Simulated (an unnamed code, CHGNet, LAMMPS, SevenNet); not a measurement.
How well does each level of theory give the elastic constant C13 of corundum (α-Al2O3)?

Reference value: 116 GPa (measured, temperature not stated, no zero-point or thermal correction, our sources range from 112 to 116; as tabulated in Oses et al. (2018), arXiv:1811.08464).

Question: What do ionic model bush1994, ionic model lewis1985c, CHGNet 0.3.0, SevenNet-l3i5, LDA, PBE give, and how far is each from the reference?

Answer: 
```json
[
 {"level (code)": "ionic model bush1994 (shell model, LAMMPS)", "value (GPa)": "182", "cell (Å³/atom)": "8.73", "difference (%)": "+57"},
 {"level (code)": "ionic model lewis1985c (shell model, LAMMPS)", "value (GPa)": "201", "cell (Å³/atom)": "8.50", "difference (%)": "+73"},
 {"level (code)": "CHGNet 0.3.0", "value (GPa)": "121", "cell (Å³/atom)": "8.77", "difference (%)": "+4.3"},
 {"level (code)": "SevenNet-l3i5", "value (GPa)": "108", "cell (Å³/atom)": "8.75", "difference (%)": "-6.9"},
 {"level (code)": "LDA (unnamed code)", "value (GPa)": "127", "cell (Å³/atom)": "8.32", "difference (%)": "+9.5"},
 {"level (code)": "PBE (unnamed code)", "value (GPa)": "106", "cell (Å³/atom)": "8.76", "difference (%)": "-8.6"}
]
```

Leaving aside ionic model bush1994 (such potentials are often fitted to it), ionic model lewis1985c (such potentials are often fitted to it): The reference's temperature isn't stated, so close values are not ranked against it.

The measured value isn't corrected to a static lattice, so vibrations enter the comparison.  Each level is taken at its own relaxed cell. The unnamed code's density-functional and Hartree–Fock values are scalar-relativistic unless marked +SOC, with PAW data made under PBE.

Empirical potentials (ionic model bush1994, ionic model lewis1985c) are fitted to chosen data: where that held the value shown, agreement is built in, and what lay outside the fit can be far off. Machine-learned potentials (CHGNet 0.3.0, SevenNet-l3i5) are trained on DFT data: a solid inside that data is no test of them.

Differences are worked out from the printed values.

The unnamed code is a first-principles code.
